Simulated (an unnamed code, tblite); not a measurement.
# Band gap of fluorite CaF2: levels of theory against measurement

Reference value: 11.8 eV (measured, temperature not stated, no zero-point or thermal correction, indirect, our sources range from 11.80 to 12.00; as tabulated in Cadelano and Cappellini (2011), arXiv:1107.5962).

| level (code) | value (eV) | cell (Å³/atom) | difference (eV) |
|---|---|---|---|
| GFN1-xTB (tblite) | 1.04 | 11.30 | -10.76 |
| LDA (unnamed code) | 6.92 (indirect) | 13.59 | -4.88 |
| PBE (unnamed code) | 7.30 (indirect) | 13.59 | -4.50 |
| r²SCAN (unnamed code) | 7.95 (indirect) | 13.59 | -3.85 |
| r²SCANh (unnamed code) | 8.97 (indirect) | 13.59 | -2.83 |
| Hartree–Fock (unnamed code) | 18.97 (indirect) | 13.59 | +7.17 |
| G0W0@PBE+SOC (unnamed code) | 11.02 | 13.61 | -0.78 |
| G0W0@PBEsol (unnamed code) | 11.07 (indirect) | 13.59 | -0.73 |
| G0W0@r²SCAN (unnamed code) | 11.40 (indirect) | 13.61 | -0.40 |

Leaving aside GFN1-xTB (doubt noted below): Once the reference is moved by up to 0.83 eV (a margin picked here for doubts on the reference and the settings, and for temperature and zero-point motion) and values within 0.03 eV count as equal, the nearest can be G0W0@r²SCAN (-0.40 eV), G0W0@PBEsol (-0.73 eV) or G0W0@PBE+SOC (-0.78 eV). Farthest off among them: Hartree–Fock (+7.17 eV).

Semilocal Kohn–Sham gaps run low as a rule, and all computed gaps are for a static lattice, while measured ones hold electron–phonon shifts unless said otherwise.  GFN1-xTB: the gap is read on the k mesh or supercell of the run alone and can be too large. GFN1-xTB: the method was fitted mainly to molecules. G0W0@PBE+SOC: spin–orbit coupling enters as the shift of the gap found with a semilocal functional. Values are at the measured cell; GFN1-xTB at the level's own equilibrium cell. Cutoffs and k meshes differ between the levels. The unnamed code's density-functional and Hartree–Fock values are scalar-relativistic unless marked +SOC, with PAW data made under PBE.

Differences are worked out from the printed values.

The unnamed code is an electronic-structure program.
